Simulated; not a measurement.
# AlN2H+ (doublet): correlated methods under varied settings, part 2 of 2

Gaussian basis; the settings change from run to run. The steps go on from the part before.

### Step 8. NEVPT2(5,7)/6-31G

Input file in.yaml:

```yaml
crystal:
  periodic: [false, false, false]
  atoms:
    - {symbol: Al, position_ang: [0.000000, -0.079269, 1.203465]}
    - {symbol: N, position_ang: [0.000000, 0.413422, -0.609656]}
    - {symbol: N, position_ang: [0.000000, -0.362251, -1.647435]}
    - {symbol: H, position_ang: [0.000000, 1.410865, -0.850200]}
basis:
  gaussian: {orbitals: 6-31G, point_charges: [{charge: -1.00, position_ang: [3.130, 0.601, -0.026]}]}
total_charge: 1
magnetization: {spin_polarized: false, initial_magnetization: 1}
correlation: {method: sc_nevpt2, electrons: all, active_space: {window: {electrons: 5, orbitals: 7}, states: [{multiplicity: 2, weights: [1, 1, 1, 1]}, {multiplicity: 4, weights: [1]}]}}
```

The run is started by

```
dft run in.yaml --threads 1 --pin off --events-out ev --progress --plain --max-ram 2393MiB
```

Output:

```text
Functional definition: HF
  name "HF"
  cite "Fock, Z. Phys. 61, 126 (1930) doi:10.1007/BF01340294"
  parent pbe
  exchange = exact_x
  correlation = 0
750 factors; integrals over basis functions are off by at most 1.7e-7 eV
mean field evaluation 1: about -9535.9784 eV, gradient 6.0e1 eV
mean field evaluation 2: about -9536.1024 eV, gradient 6.0e1 eV
mean field evaluation 4: about -9553.5471 eV, gradient 1.3e1 eV
mean field evaluation 8: about -9554.9176 eV, gradient 6.1e0 eV
mean field evaluation 16: about -9555.4971 eV, gradient 1.6e-3 eV
mean field evaluation 32: about -9546.6396 eV, gradient 7.4e0 eV
mean field evaluation 64: about -9540.8925 eV, gradient 3.7e1 eV
mean field evaluation 96: about -9546.2537 eV, gradient 9.5e0 eV
mean field evaluation 128: about -9553.6206 eV, gradient 8.1e-2 eV
mean field -9555.49712707 eV, -351.1580424713 hartree, gradient 4.4e-6 eV, S^2 0.750000; 7 other end points of the search recorded, 0 dependent functions left out
reference -9555.49712707 eV, -351.1580424713 hartree; 14, 13 occupied and 19, 20 virtual orbitals, 750 factors
state -9557.45847735 eV, -351.2301207647 hartree
state -9555.13742710 eV, -351.1448237413 hartree
state -9555.04624881 eV, -351.1414730007 hartree
state -9554.17414920 eV, -351.1094239313 hartree
state -9557.45847735 eV, -351.2301207647 hartree; corrected -9562.38180389 eV, -351.4110496779 hartree
state -9555.13742710 eV, -351.1448237413 hartree; corrected -9560.16720853 eV, -351.3296647993 hartree
state -9555.04624881 eV, -351.1414730007 hartree; corrected -9560.03850814 eV, -351.3249351473 hartree
state -9554.17414920 eV, -351.1094239313 hartree; corrected -9559.19523659 eV, -351.2939454896 hartree
state -9555.02755397 eV, -351.1407859781 hartree
state -9555.02755397 eV, -351.1407859781 hartree; corrected -9559.93325018 eV, -351.3210669885 hartree
state -9557.57238941 eV, -351.2343069557 hartree
state -9555.09489257 eV, -351.1432606260 hartree
state -9555.00721137 eV, -351.1400384015 hartree
state -9554.08061064 eV, -351.1059864525 hartree
state -9557.57238941 eV, -351.2343069557 hartree; corrected -9562.43343972 eV, -351.4129472596 hartree
state -9555.09489257 eV, -351.1432606260 hartree; corrected -9560.23015621 eV, -351.3319780841 hartree
state -9555.00721137 eV, -351.1400384015 hartree; corrected -9560.12715233 eV, -351.3281927612 hartree
state -9554.08061064 eV, -351.1059864525 hartree; corrected -9559.23492456 eV, -351.2954039956 hartree
state -9555.04246581 eV, -351.1413339783 hartree
state -9555.04246581 eV, -351.1413339783 hartree; corrected -9560.09093233 eV, -351.3268617006 hartree
state -9557.57238941 eV, -351.2343069557 hartree; corrected -9562.43343972 eV, -351.4129472596 hartree
state -9555.09489257 eV, -351.1432606260 hartree; corrected -9560.23015621 eV, -351.3319780841 hartree
state -9555.00721137 eV, -351.1400384015 hartree; corrected -9560.12715233 eV, -351.3281927612 hartree
state -9554.08061064 eV, -351.1059864525 hartree; corrected -9559.23492456 eV, -351.2954039956 hartree
state -9555.04246581 eV, -351.1413339783 hartree; corrected -9560.09093233 eV, -351.3268617006 hartree
WARN: the results are in doubt because another end's mean lies 0.009 eV lower, and its corrected mean 0.080 eV higher
Total energy: -9560.42332103 eV, -351.3390767602 hartree
In doubt: another end's mean lies 0.009 eV lower, and its corrected mean 0.080 eV higher
```

It took 25 s on 1 thread of Intel Xeon at 2.50GHz, shared host.

From the report: 735 determinants; active occupations (of the averaged states) 1.85, 1.36, 0.83, 0.55, 0.22, 0.18, 0.01. Mind the lines of doubt at the end of the log.

### Step 9. CCSD on UHF/cc-pVDZ

Input file in.yaml:

```yaml
crystal:
  periodic: [false, false, false]
  atoms:
    - {symbol: Al, position_ang: [0.000000, -0.079269, 1.203465]}
    - {symbol: N, position_ang: [0.000000, 0.413422, -0.609656]}
    - {symbol: N, position_ang: [0.000000, -0.362251, -1.647435]}
    - {symbol: H, position_ang: [0.000000, 1.410865, -0.850200]}
basis:
  gaussian: {orbitals: cc-pVDZ}
total_charge: 1
magnetization: {spin_polarized: true, initial_magnetization: 1}
correlation: {method: ccsd, electrons: outside_noble_gas}
scf: {lower_state_search: off}
output: {forces: true}
```

Same command.

Output:

```text
Functional definition: HF
  name "HF"
  cite "Fock, Z. Phys. 61, 126 (1930) doi:10.1007/BF01340294"
  parent pbe
  exchange = exact_x
  correlation = 0
these checks for a lower state are left out or cut short: starts, cluster_reference, orbital_swaps, neighbouring_geometries, increment
498 factors; integrals over basis functions are off by at most 1.4e-3 eV
mean field evaluation 1: about -9533.6170 eV, gradient 4.5e1 eV
mean field evaluation 2: about -9533.7676 eV, gradient 4.5e1 eV
mean field evaluation 4: about -9549.3094 eV, gradient 9.1e0 eV
mean field evaluation 8: about -9551.6462 eV, gradient 1.6e0 eV
mean field evaluation 16: about -9552.6645 eV, gradient 1.0e0 eV
mean field evaluation 32: about -9553.5224 eV, gradient 8.8e-1 eV
mean field -9553.55677101 eV, -351.0867357013 hartree, gradient 8.6e-8 eV, S^2 1.266289; 1 other end points of the search recorded, 0 dependent functions left out
7 core orbitals not correlated: weight in the atoms' cores, before any rotation towards them, 1.000 or more for the frozen orbitals, at most 0.000 for the correlated occupied ones
reference -9553.55677101 eV, -351.0867357013 hartree; 7, 6 occupied and 37, 38 virtual orbitals, 498 factors
second order -7.97143575 eV of doubles, -0.00000000 eV of singles
cycle   1  -8.54248929 eV  change   -5.7e-1 eV  update   1.2e-1
cycle   2  -9.12296589 eV  change   -5.8e-1 eV  update   6.6e-2
cycle   3  -9.42280975 eV  change   -3.0e-1 eV  update   5.1e-2
cycle   4  -9.55595151 eV  change   -1.3e-1 eV  update   2.9e-2
cycle   5  -9.59343631 eV  change   -3.7e-2 eV  update   1.2e-2
cycle   6  -9.61431222 eV  change   -2.1e-2 eV  update   5.1e-3
cycle   7  -9.61763579 eV  change   -3.3e-3 eV  update   2.5e-3
cycle   8  -9.61916151 eV  change   -1.5e-3 eV  update   1.4e-3
cycle   9  -9.62089141 eV  change   -1.7e-3 eV  update   7.3e-4
cycle  10  -9.62092811 eV  change   -3.7e-5 eV  update   2.5e-4
cycle  11  -9.62109754 eV  change   -1.7e-4 eV  update   1.1e-4
cycle  12  -9.62109107 eV  change    6.5e-6 eV  update   6.0e-5
cycle  13  -9.62110314 eV  change   -1.2e-5 eV  update   3.6e-5
cycle  14  -9.62105854 eV  change    4.5e-5 eV  update   2.0e-5
cycle  15  -9.62104265 eV  change    1.6e-5 eV  update   1.0e-5
cycle  16  -9.62103584 eV  change    6.8e-6 eV  update   4.5e-6
cycle  17  -9.62103778 eV  change   -1.9e-6 eV  update   2.2e-6
cycle  18  -9.62103905 eV  change   -1.3e-6 eV  update   7.7e-7
cycle  19  -9.62103917 eV  change   -1.2e-7 eV  update   4.3e-7
cycle  20  -9.62103937 eV  change   -2.0e-7 eV  update   2.3e-7
cycle  21  -9.62103922 eV  change    1.5e-7 eV  update   1.2e-7
cycle  22  -9.62103931 eV  change   -9.3e-8 eV  update   6.4e-8
cycle  23  -9.62103934 eV  change   -2.8e-8 eV  update   3.7e-8
cycle  24  -9.62103936 eV  change   -1.7e-8 eV  update   2.6e-8
the calculation of the forces begins
the multipliers restart with 30 DIIS vectors
Total energy: -9563.17781037 eV, -351.4403023763 hartree
Atom 0 at     0.000000    -0.079269     1.203465 Å, force     0.000000    -1.247219     4.023267 eV/Å
Atom 1 at     0.000000     0.413422    -0.609656 Å, force    -0.000000    -2.586002    -7.471324 eV/Å
Atom 2 at     0.000000    -0.362251    -1.647435 Å, force     0.000000     2.900838     3.921390 eV/Å
Atom 3 at     0.000000     1.410865    -0.850200 Å, force     0.000000     0.932383    -0.473332 eV/Å
Dipole moment:    -0.000000     0.362129     0.041825 e Å
Checks for a lower state left out: starts, cluster_reference, orbital_swaps, neighbouring_geometries, increment
```

Wall time 64 s (1 thread of Intel Xeon at 2.50GHz, shared host).

From the report: ⟨S²⟩ of the determinant 1.266 (pure doublet: 0.75); correlation -9.6210 eV; T1 0.075; largest double amplitude 0.12. The determinant is far from a pure spin state, so its energy mixes those of several spin states (harmless only where they are near-degenerate, as at dissociation).

### Step 10. BCCD(T)/cc-pVDZ

in.yaml, as its differences from that of step 9:

```diff
@@ -10,5 +10,6 @@
 total_charge: 1
-magnetization: {spin_polarized: true, initial_magnetization: 1}
-correlation: {method: ccsd, electrons: outside_noble_gas}
-scf: {lower_state_search: off}
+magnetization: {spin_polarized: false, initial_magnetization: 1}
+hamiltonian: {xc: {name: PBE}}
+correlation: {method: bccd_t, electrons: valence}
+accuracy: high
 output: {forces: true}
```

Launched as before.

Output:

```text
Functional definition: PBE
  name "PBE"
  cite "Perdew, Burke & Ernzerhof, Phys. Rev. Lett. 77, 3865 (1996) doi:10.1103/PhysRevLett.77.3865"
  parent pbe
  parameter kappa = 0.804
  parameter beta = 0.06672455060314922
  exchange = pbe_x(kappa = kappa, mu = beta*pi^2/3)
  correlation = pbe_c(beta = beta)
1124 factors; integrals over basis functions are off by at most 3.0e-9 eV
mean field evaluation 1: about -9533.6716 eV, gradient 1.0e2 eV
mean field evaluation 2: about -9533.6620 eV, gradient 1.0e2 eV
mean field evaluation 4: about -9553.4963 eV, gradient 7.8e1 eV
mean field evaluation 8: about -9575.8808 eV, gradient 3.7e0 eV
mean field evaluation 16: about -9575.9460 eV, gradient 2.1e-3 eV
mean field evaluation 32: about -9574.8316 eV, gradient 3.1e0 eV
mean field evaluation 64: about -9574.8663 eV, gradient 4.4e-1 eV
mean field evaluation 96: about -9575.9135 eV, gradient 1.7e0 eV
mean field evaluation 128: about -9520.5855 eV, gradient 7.1e1 eV
mean field -9575.94598767 eV, -351.9095242374 hartree, gradient 6.7e-9 eV, S^2 0.750000; 9 other end points of the search recorded, 0 dependent functions left out
mean field evaluation 160: about -9550.5693 eV, gradient 1.1e1 eV
mean field evaluation 192: about -9553.5565 eV, gradient 1.7e-2 eV
unrestricted determinant -9553.55684014 eV, -351.0867382416 hartree, S^2 1.2664
7 core orbitals not correlated: weight in the atoms' cores, before any rotation towards them, 1.000 or more for the frozen orbitals, at most 0.000 for the correlated occupied ones
reference -9551.95807915 eV, -351.0279848592 hartree; 7, 6 occupied and 37, 38 virtual orbitals, 1124 factors
second order -10.42422203 eV of doubles, -0.68676083 eV of singles
cycle   1  -10.14652412 eV  change    9.4e-1 eV  update   1.7e-1
cycle   2  -10.74918337 eV  change   -6.0e-1 eV  update   1.3e-1
cycle   3  -10.98539017 eV  change   -2.4e-1 eV  update   3.5e-2
cycle   4  -11.05706519 eV  change   -7.2e-2 eV  update   2.6e-2
cycle   5  -11.07059597 eV  change   -1.4e-2 eV  update   1.7e-2
cycle   6  -11.07110337 eV  change   -5.1e-4 eV  update   9.1e-3
cycle   7  -11.07411507 eV  change   -3.0e-3 eV  update   5.0e-3
cycle   8  -11.07281838 eV  change    1.3e-3 eV  update   1.9e-3
cycle   9  -11.07452515 eV  change   -1.7e-3 eV  update   9.1e-4
cycle  10  -11.07379637 eV  change    7.3e-4 eV  update   4.9e-4
cycle  11  -11.07380454 eV  change   -8.2e-6 eV  update   2.4e-4
cycle  12  -11.07378724 eV  change    1.7e-5 eV  update   1.2e-4
cycle  13  -11.07368543 eV  change    1.0e-4 eV  update   6.1e-5
cycle  14  -11.07373015 eV  change   -4.5e-5 eV  update   3.3e-5
cycle  15  -11.07371145 eV  change    1.9e-5 eV  update   1.6e-5
cycle  16  -11.07372876 eV  change   -1.7e-5 eV  update   6.6e-6
cycle  17  -11.07372884 eV  change   -8.3e-8 eV  update   3.2e-6
cycle  18  -11.07372921 eV  change   -3.7e-7 eV  update   1.4e-6
cycle  19  -11.07372926 eV  change   -5.1e-8 eV  update   7.9e-7
cycle  20  -11.07372902 eV  change    2.4e-7 eV  update   4.4e-7
cycle  21  -11.07372883 eV  change    1.9e-7 eV  update   2.6e-7
cycle  22  -11.07372888 eV  change   -4.8e-8 eV  update   1.6e-7
cycle  23  -11.07372905 eV  change   -1.7e-7 eV  update   9.6e-8
cycle  24  -11.07372899 eV  change    5.8e-8 eV  update   6.2e-8
cycle  25  -11.07372868 eV  change    3.0e-7 eV  update   1.8e-7
cycle  26  -11.07372875 eV  change   -6.1e-8 eV  update   7.5e-8
cycle  27  -11.07372867 eV  change    7.8e-8 eV  update   4.3e-8
cycle  28  -11.07372864 eV  change    2.3e-8 eV  update   2.2e-8
cycle  29  -11.07372864 eV  change  -4.9e-10 eV  update   1.4e-8
cycle  30  -11.07372864 eV  change    8.4e-9 eV  update   8.0e-9
cycle  31  -11.07372864 eV  change   -2.7e-9 eV  update   4.7e-9
cycle  32  -11.07372864 eV  change   -3.7e-9 eV  update   2.0e-9
cycle  33  -11.07372864 eV  change   4.4e-11 eV  update  7.9e-10
perturbative correction -0.45253572 eV, -0.0166303809 hartree
the calculation of the forces begins
Total energy: -9563.48434352 eV, -351.4515672617 hartree
Atom 0 at     0.000000    -0.079269     1.203465 Å, force     0.000000    -1.246727     4.007565 eV/Å
Atom 1 at     0.000000     0.413422    -0.609656 Å, force     0.000000    -2.317864    -7.033179 eV/Å
Atom 2 at     0.000000    -0.362251    -1.647435 Å, force    -0.000000     2.522996     3.481281 eV/Å
Atom 3 at     0.000000     1.410865    -0.850200 Å, force     0.000000     1.041594    -0.455667 eV/Å
Dipole moment:    -0.000000     0.360903     0.069991 e Å
```

Wall time 80 s (1 thread of Intel Xeon at 2.50GHz, shared host); peak memory 0.47 GiB.

From the report: correlation -11.5263 eV; largest double amplitude 0.10.

### Step 11. The runs in one table

Where basis and cores are those of an earlier RCCSDT(Q)/cc-pVDZ run (-9563.6472 eV), and the state is the same kind, the miss against it is given. † marks a result that the program doubts.

```csv
level,correlated,functions,energy (eV),from RCCSDT(Q) (meV),time
CCSD(T) on ROHF/cc-pVDZ,outside noble gas,51,-9563.5817,65.5,15 s
CCSDT on ROHF/STO-3G,all,20,-9444.2216,,18 s
MP2 on ROHF/6-31G*,outside noble gas,51,-9561.5813,,9 s
CCSD(T)/cc-pVDZ (on PBE orbitals),all,51,-9563.8503,,32 s
BCCD(T)/cc-pVDZ (on r2SCAN orbitals),outside noble gas,51,-9563.5292,118.0,42 s
"NEVPT4(SD)(3,6)/STO-3G †",valence,20,-9443.8041,,4.7 s
"NEVPT2(5,7)/6-31G (mean of several states, beside a point charge) †",all,33,-9560.4233,,25 s
CCSD on UHF/cc-pVDZ,outside noble gas,51,-9563.1778,469.4,64 s
BCCD(T)/cc-pVDZ (on PBE orbitals),valence,51,-9563.4843,162.9,80 s
```

### Step 12. Summary of results

This closing draws on all 2 parts.

```
quantity                                    value
    runs                                        9
quickest          NEVPT4(SD)(3,6)/STO-3G †, 4.7 s
 slowest  BCCD(T)/cc-pVDZ (on PBE orbitals), 80 s
```

What this shows: Total energies in different bases, with other cores or another treatment of relativity can't be set against each other. BCCD(T)/cc-pVDZ (on PBE orbitals) took 17 times as long as NEVPT4(SD)(3,6)/STO-3G †; the jobs differ in more than the method. Among the correlated runs with a miss given, it spans +66 to +469 meV. Cores frozen from Kohn-Sham orbitals shift the total energy.
